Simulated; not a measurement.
In plane-wave PAW PBEsol, C in the diamond structure (Fd-3m) relaxes to a = 3.554 Å. C has 4 nearest neighbours from 1.54 Å (tetrahedral).

The Kohn–Sham gap is 4.03 eV (indirect). The valence maximum lies at Γ and the conduction minimum on the Γ–X line, 73 % of the way from Γ (6 equivalent valleys). HSE06 on the same cell gives 5.31 eV. The electron mass is 0.29, 0.29, 1.6 mₑ (principal values).

An equation-of-state fit gives a bulk modulus of 449 GPa. The relaxed-ion elastic constants in GPa are C11 = 1070, C12 = 140, C44 = 573. The elastic constants imply a Debye temperature near 2230 K. Perturbation theory gives ε∞ = 5.87.

Measured, for comparison: gap (eV) 5.48 [0 K or low temperature; as given in arXiv:1206.3780] against 4.03; HSE06 5.31; a (Å) 3.553 [static lattice; 0 K; as given in Daniel Mejia-Rodriguez, S. B. Trickey, Physical review. B. (2018), arXiv:1807.09216] against 3.554; B₀ (GPa) 455 [static lattice; 0 K; as given in Daniel Mejia-Rodriguez, S. B. Trickey, Physical review. B. (2018), arXiv:1807.09216] against 449. The calculation is for a static lattice.

The cell was relaxed with PBEsol under the symmetry of its start.

Potentials: the earlier of the program's two PAW sets. The files were generated under PBE; for other functionals the program regenerates the frozen cores, and for LDA and PBEsol the local potential too.
